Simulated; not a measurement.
# CH₄FNO₂: a spread of methods and bases, part 2 of 2

Gaussian basis; the settings change from run to run.

**7. wB97M-V/def2-TZVPP**

This run has a grid of angular degree 11.

File in.yaml:

```yaml
crystal:
  periodic: [false, false, false]
  atoms:
    - {symbol: N, position_ang: [0.758168, 0.544189, -0.772447]}
    - {symbol: C, position_ang: [0.002765, -0.126873, 0.219972]}
    - {symbol: O, position_ang: [-0.568591, -1.285117, -0.232917]}
    - {symbol: O, position_ang: [-0.987240, 0.671741, 0.735213]}
    - {symbol: F, position_ang: [0.891725, -0.441899, 1.233141]}
    - {symbol: H, position_ang: [0.184194, 0.688772, -1.593174]}
    - {symbol: H, position_ang: [1.567059, -0.008074, -1.026449]}
    - {symbol: H, position_ang: [-1.181120, -1.598763, 0.442531]}
    - {symbol: H, position_ang: [-0.578460, 1.509825, 0.977130]}
basis:
  gaussian: {orbitals: def2-TZVPP, final_grid: {core_spheres: 5, valence_spheres: 4, degree: 11}}
hamiltonian: {xc: {name: wB97M-V}}
output: {forces: true}
```

The run is started by

```console
$ dft run in.yaml --threads 2 --pin off --events-out ev --progress --plain --max-ram 4352MiB
```

The log of the run (excerpt; [...] marks lines left out):

```text
Functional definition: wB97M-V
  name "wB97M-V"
  cite "Mardirossian & Head-Gordon, J. Chem. Phys. 144, 214110 (2016) doi:10.1063/1.4952647"
  cite "Becke, J. Chem. Phys. 107, 8554 (1997) doi:10.1063/1.475007"
  cite "Vydrov & Van Voorhis, J. Chem. Phys. 133, 244103 (2010) doi:10.1063/1.3521275"
  # Of w^i u^j: cxij and so on, Table III.
[...]
  gx(w, u) = 1 - cx + cx01*u + cx10*w
  gss(w, u) = css00 + css04*u^4 + css10*w + css20*w^2 + css43*w^4*u^3
  gos(w, u) = cos00 + cos10*w + (cos20 + cos21*u)*w^2 + (cos60 + cos61*u)*w^6
[...]
      + integral(e_c_pw_mod_opposite_spin*gos(b97_w_opposite, b97_u_opposite)) + vv10(b, c)
1029 factors; their error is unknown
234 factors; integrals over basis functions are off by at most 5.3e-6 eV
[...]
Total energy: -9405.12609588 eV, -345.6320090001 hartree
Atom 0 at     0.758168     0.544189    -0.772447 Å, force     0.133718     0.081547    -0.250582 eV/Å
Atom 1 at     0.002765    -0.126873     0.219972 Å, force     0.085582    -0.038714    -0.041044 eV/Å
Atom 2 at    -0.568591    -1.285117    -0.232917 Å, force    -0.125451    -0.149452    -0.071307 eV/Å
Atom 3 at    -0.987240     0.671741     0.735213 Å, force    -0.154013     0.210424     0.101171 eV/Å
Atom 4 at     0.891725    -0.441899     1.233141 Å, force     0.076663    -0.034330     0.144598 eV/Å
Atom 5 at     0.184194     0.688772    -1.593174 Å, force     0.019233    -0.062481     0.099208 eV/Å
Atom 6 at     1.567059    -0.008074    -1.026449 Å, force    -0.020205     0.060071     0.003278 eV/Å
Atom 7 at    -1.181120    -1.598763     0.442531 Å, force     0.009212    -0.028808    -0.002708 eV/Å
Atom 8 at    -0.578460     1.509825     0.977130 Å, force    -0.024739    -0.038258     0.017386 eV/Å
Dipole moment:    -0.076527     0.106710    -0.175521 e Å
```

It took 4.8 s on 2 threads of AMD EPYC 7B13, shared host; peak memory 0.52 GiB.

Largest force 0.296 eV/Å, dipole 1.05 D.

**8. B2PLYP/pcseg-2**

in.yaml, as its differences from that of step 7:

```diff
@@ -13,4 +13,4 @@
 basis:
-  gaussian: {orbitals: def2-TZVPP, final_grid: {core_spheres: 5, valence_spheres: 4, degree: 11}}
-hamiltonian: {xc: {name: wB97M-V}}
+  gaussian: {orbitals: pcseg-2}
+hamiltonian: {xc: {name: B2PLYP}}
 output: {forces: true}
```

The command is unchanged.

The log of the run (excerpt; [...] marks lines left out):

```text
Functional definition: B2PLYP
  name "B2PLYP"
  cite "Grimme, J. Chem. Phys. 124, 034108 (2006) doi:10.1063/1.2148954"
  cite "Becke, Phys. Rev. A 38, 3098 (1988) doi:10.1103/PhysRevA.38.3098"
  cite "Lee, Yang & Parr, Phys. Rev. B 37, 785 (1988) doi:10.1103/PhysRevB.37.785"
[...]
1236 factors; integrals over basis functions are off by at most 8.4e-4 eV
[...]
mean field -9391.81949833 eV, -345.1430005597 hartree, gradient 3.1e-6 eV, S^2 0.000000; 0 other end points of the search recorded, 0 dependent functions left out
5 core orbitals not correlated: weight in the atoms' cores, before any rotation towards them, 1.000 or more for the frozen orbitals, at most 0.000 for the correlated occupied ones
reference -9391.81963833 eV, -345.1430057046 hartree; 16, 16 occupied and 185, 185 virtual orbitals, 1236 factors
second order -35.26954691 eV of doubles, -0.00000000 eV of singles
[...]
Total energy: -9401.34241599 eV, -345.4929613290 hartree
Atom 0 at     0.758168     0.544189    -0.772447 Å, force     0.107794     0.028020    -0.230513 eV/Å
Atom 1 at     0.002765    -0.126873     0.219972 Å, force     0.045064     0.048712    -0.090059 eV/Å
Atom 2 at    -0.568591    -1.285117    -0.232917 Å, force    -0.170806    -0.249758    -0.026288 eV/Å
Atom 3 at    -0.987240     0.671741     0.735213 Å, force    -0.151493     0.231440     0.121578 eV/Å
Atom 4 at     0.891725    -0.441899     1.233141 Å, force     0.188802    -0.067982     0.216422 eV/Å
Atom 5 at     0.184194     0.688772    -1.593174 Å, force     0.066135    -0.003910     0.056854 eV/Å
Atom 6 at     1.567059    -0.008074    -1.026449 Å, force    -0.061170     0.058718     0.008526 eV/Å
Atom 7 at    -1.181120    -1.598763     0.442531 Å, force     0.033029    -0.003569    -0.057156 eV/Å
Atom 8 at    -0.578460     1.509825     0.977130 Å, force    -0.057355    -0.041671     0.000636 eV/Å
Dipole moment:    -0.075104     0.109006    -0.180115 e Å
```

Wall time 12 s (2 threads of AMD EPYC 7B13, shared host); peak memory 0.67 GiB.

Largest force 0.304 eV/Å, dipole 1.07 D.

**9. PBE0-DH/ANO-RCC-VTZP**

Options: atoms shaken by 0.08 Å, finite nuclei.

File in.yaml:

```yaml
crystal:
  periodic: [false, false, false]
  atoms:
    - {symbol: N, position_ang: [0.650361, 0.474656, -0.797838]}
    - {symbol: C, position_ang: [0.057647, -0.037430, 0.346825]}
    - {symbol: O, position_ang: [-0.532027, -1.352870, -0.265197]}
    - {symbol: O, position_ang: [-0.945671, 0.467893, 0.828721]}
    - {symbol: F, position_ang: [0.773102, -0.324404, 1.198768]}
    - {symbol: H, position_ang: [0.105280, 0.713839, -1.470979]}
    - {symbol: H, position_ang: [1.609332, 0.047242, -1.010756]}
    - {symbol: H, position_ang: [-1.226355, -1.601131, 0.530342]}
    - {symbol: H, position_ang: [-0.703804, 1.510352, 1.003779]}
basis:
  gaussian: {orbitals: ANO-RCC-VTZP, nuclear_model: gaussian}
hamiltonian: {xc: {name: PBE0-DH}}
output: {forces: true}
```

Same command.

The log of the run (excerpt; [...] marks lines left out):

```text
Functional definition: PBE0-DH
  name "PBE0-DH"
  cite "Brémond & Adamo, J. Chem. Phys. 135, 024106 (2011) doi:10.1063/1.3604569"
  cite "Perdew, Burke & Ernzerhof, Phys. Rev. Lett. 77, 3865 (1996) doi:10.1103/PhysRevLett.77.3865"
[...]
1222 factors; integrals over basis functions are off by at most 9.7e-4 eV
[...]
mean field -9396.53762029 eV, -345.3163883435 hartree, gradient 1.2e-6 eV, S^2 0.000000; 0 other end points of the search recorded, 0 dependent functions left out
5 core orbitals not correlated: weight in the atoms' cores, before any rotation towards them, 1.000 or more for the frozen orbitals, at most 0.000 for the correlated occupied ones
reference -9396.53765148 eV, -345.3163894899 hartree; 16, 16 occupied and 185, 185 virtual orbitals, 1222 factors
second order -36.62264108 eV of doubles, -0.00000000 eV of singles
[...]
Total energy: -9401.11548161 eV, -345.4846216444 hartree
Relativity: scalar
Atom 0 at     0.650361     0.474656    -0.797838 Å, force     7.575749    -0.482350     5.261785 eV/Å
Atom 1 at     0.057647    -0.037430     0.346825 Å, force    -3.854264    -4.532450   -13.357068 eV/Å
Atom 2 at    -0.532027    -1.352870    -0.265197 Å, force    -2.404837    -0.143065     4.744781 eV/Å
Atom 3 at    -0.945671     0.467893     0.828721 Å, force    -6.855437     9.992230     2.762280 eV/Å
Atom 4 at     0.773102    -0.324404     1.198768 Å, force    10.824649    -3.762772     9.516389 eV/Å
Atom 5 at     0.105280     0.713839    -1.470979 Å, force    -3.953975     1.336163    -5.240437 eV/Å
Atom 6 at     1.609332     0.047242    -1.010756 Å, force    -2.717226     1.066569     0.231675 eV/Å
Atom 7 at    -1.226355    -1.601131     0.530342 Å, force     2.638695     0.458350    -3.451335 eV/Å
Atom 8 at    -0.703804     1.510352     1.003779 Å, force    -1.253354    -3.932675    -0.468069 eV/Å
Dipole moment:     0.119079     0.512407     0.105915 e Å
```

It took 28 s on 2 threads of AMD EPYC 7B13, shared host; peak memory 0.76 GiB.

Largest force 14.896 eV/Å, dipole 2.58 D.

**10. LC-wPBE/cc-pVDZ**

Options: charge -1, multiplicity 2, a grid of angular degree 47.

File in.yaml:

```yaml
crystal:
  periodic: [false, false, false]
  atoms:
    - {symbol: N, position_ang: [0.758168, 0.544189, -0.772447]}
    - {symbol: C, position_ang: [0.002765, -0.126873, 0.219972]}
    - {symbol: O, position_ang: [-0.568591, -1.285117, -0.232917]}
    - {symbol: O, position_ang: [-0.987240, 0.671741, 0.735213]}
    - {symbol: F, position_ang: [0.891725, -0.441899, 1.233141]}
    - {symbol: H, position_ang: [0.184194, 0.688772, -1.593174]}
    - {symbol: H, position_ang: [1.567059, -0.008074, -1.026449]}
    - {symbol: H, position_ang: [-1.181120, -1.598763, 0.442531]}
    - {symbol: H, position_ang: [-0.578460, 1.509825, 0.977130]}
basis:
  gaussian: {orbitals: cc-pVDZ, final_grid: {core_spheres: 20, valence_spheres: 16, degree: 47}}
total_charge: -1
magnetization: {spin_polarized: true, initial_magnetization: 1}
hamiltonian: {xc: {name: LC-wPBE}}
output: {forces: true}
```

Same command.

The log of the run (excerpt; [...] marks lines left out):

```text
Functional definition: LC-wPBE
  name "LC-wPBE"
  cite "Vydrov & Scuseria, J. Chem. Phys. 125, 234109 (2006) doi:10.1063/1.2409292"
  cite "Heyd & Scuseria, J. Chem. Phys. 120, 7274 (2004) doi:10.1063/1.1668634"
  cite "Ernzerhof & Perdew, J. Chem. Phys. 109, 3313 (1998) doi:10.1063/1.476928"
  cite "Perdew, Burke & Ernzerhof, Phys. Rev. Lett. 77, 3865 (1996) doi:10.1103/PhysRevLett.77.3865"
  parent pbe
[...]
1016 factors; their error is unknown
286 factors; integrals over basis functions are off by at most 1.3e-5 eV
[...]
mean field -9394.78894226 eV, -345.2521256114 hartree, gradient 1.8e-6 eV, S^2 0.752481; 4 other end points of the search recorded, 0 dependent functions left out
[...]
reference -9394.78894227 eV, -345.2521256118 hartree; 22, 21 occupied and 68, 69 virtual orbitals, 1016 factors
Total energy: -9394.78894227 eV, -345.2521256118 hartree
Atom 0 at     0.758168     0.544189    -0.772447 Å, force     0.294780     0.576656     0.725235 eV/Å
Atom 1 at     0.002765    -0.126873     0.219972 Å, force    -1.204441     1.360259     0.220492 eV/Å
Atom 2 at    -0.568591    -1.285117    -0.232917 Å, force     0.860163    -0.601276    -1.301665 eV/Å
Atom 3 at    -0.987240     0.671741     0.735213 Å, force    -1.254863    -3.406830    -0.796103 eV/Å
Atom 4 at     0.891725    -0.441899     1.233141 Å, force     0.561396    -0.390264     0.402539 eV/Å
Atom 5 at     0.184194     0.688772    -1.593174 Å, force    -0.620711     0.134166    -0.547600 eV/Å
Atom 6 at     1.567059    -0.008074    -1.026449 Å, force     0.670127    -0.735207    -0.285723 eV/Å
Atom 7 at    -1.181120    -1.598763     0.442531 Å, force    -0.693419     0.021095     0.904536 eV/Å
Atom 8 at    -0.578460     1.509825     0.977130 Å, force     1.386968     3.041400     0.678288 eV/Å
Dipole moment:     0.169583    -0.625419    -0.088049 e Å
```

Run time: 13 s. Hardware: 2 threads of AMD EPYC 7B13, shared host; peak memory 0.29 GiB.

Largest force 3.717 eV/Å, ⟨S²⟩ 0.752.

**11. All runs side by side**

| level | charge | multiplicity | geometry | functions | energy (eV) | time |
| --- | --- | --- | --- | --- | --- | --- |
| B2PLYP/cc-pVTZ-DK | 1 | 2 | relaxed | 206 | -9396.672 | 29 s |
| HSE06/cc-pVTZ-DK | 1 | 2 | relaxed | 206 | -9392.714 | 17 s |
| B2GP-PLYP/cc-pVTZ-DK | 0 | 1 | relaxed | 206 | -9406.067 | 22 s |
| SPW92/x2c-TZVPPall | 0 | 1 | shaken, point charge | 211 | -9334.010 | 13 s |
| PBE0/STO-3G | 0 | 3 | relaxed | 29 | -9252.618 | 1.8 s |
| wB97M-V/def2-TZVPP | 0 | 1 | relaxed | 211 | -9405.126 | 4.8 s |
| B2PLYP/pcseg-2 | 0 | 1 | relaxed | 206 | -9401.342 | 12 s |
| PBE0-DH/ANO-RCC-VTZP | 0 | 1 | shaken | 206 | -9401.115 | 28 s |
| LC-wPBE/cc-pVDZ | -1 | 2 | relaxed | 90 | -9394.789 | 13 s |

**12. Summary of results**

This closing draws on all 2 parts.

| quantity | value |
| --- | --- |
| runs | 9 |
| quickest | PBE0/STO-3G, 1.8 s |
| slowest | B2PLYP/cc-pVTZ-DK, 29 s |
| spread of total energies, same state and geometry | 4.7 eV |
| dipole, same state and geometry | 1.04 to 1.07 D |

B2PLYP/cc-pVTZ-DK took 16 times as long as PBE0/STO-3G. The jobs differ in tasks and options as well as level. The totals spread over 5 eV; they can't be compared across methods or bases. At the PBE0-D4/def2-TZVP geometry and in the same state, runs without warnings or point charges leave forces up to 0.30 eV/Å (B2PLYP/pcseg-2), against 14.9 eV/Å where the atoms were moved. At that geometry and state the dipole changes by 3 % between the lowest and highest value.
